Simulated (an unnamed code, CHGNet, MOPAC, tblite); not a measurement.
## TO phonon frequency at X of zinc-blende CuI: levels of theory against measurement

Reference value: 141 cm⁻¹ (measured, 9 K, not corrected to a static lattice; as tabulated in arXiv:2305.18931).

Problem. Put these levels in order of the TO phonon frequency at X that they give for zinc-blende CuI, smallest first: CHGNet-r²SCAN (CHGNet), GFN2-xTB (tblite), PBE (unnamed code), PM7 semi-empirical Hartree-Fock (MOPAC) (MOPAC).

Solution. CHGNet-r²SCAN (91 cm⁻¹), PM7 semi-empirical Hartree-Fock (MOPAC) (128 cm⁻¹), PBE (133 cm⁻¹), GFN2-xTB (153 cm⁻¹)

GFN2-xTB is at a fixed, unrelaxed cell of 27.68 Å³/atom. The other levels are at their own relaxed cells (PM7 semi-empirical Hartree-Fock (MOPAC) 30.85, CHGNet-r²SCAN 27.21, PBE 28.08 Å³/atom).

Differences against the reference: GFN2-xTB +8.5 %, PM7 semi-empirical Hartree-Fock (MOPAC) -9.2 %, CHGNet-r²SCAN -35 %, PBE -5.7 %.

The measured value isn't corrected to a static lattice, so vibrations enter the comparison. GFN2-xTB gives imaginary frequencies elsewhere in the zone (down to 60i cm⁻¹), though its modes at X are real. With an unrelaxed cell and a 64-atom supercell, this doesn't settle whether zinc-blende CuI is dynamically unstable at that level.  PM7 semi-empirical Hartree-Fock (MOPAC), GFN2-xTB: the method was fitted mainly to molecules. PM7 semi-empirical Hartree-Fock (MOPAC), GFN2-xTB: the run uses a supercell at the zone centre in place of a k mesh. The unnamed code's density-functional and Hartree–Fock values are scalar-relativistic unless marked +SOC, with PAW data made under PBE.

Machine-learned potentials (CHGNet-r²SCAN) are trained on DFT data, which may include these solids.

Differences are worked out from the printed values.
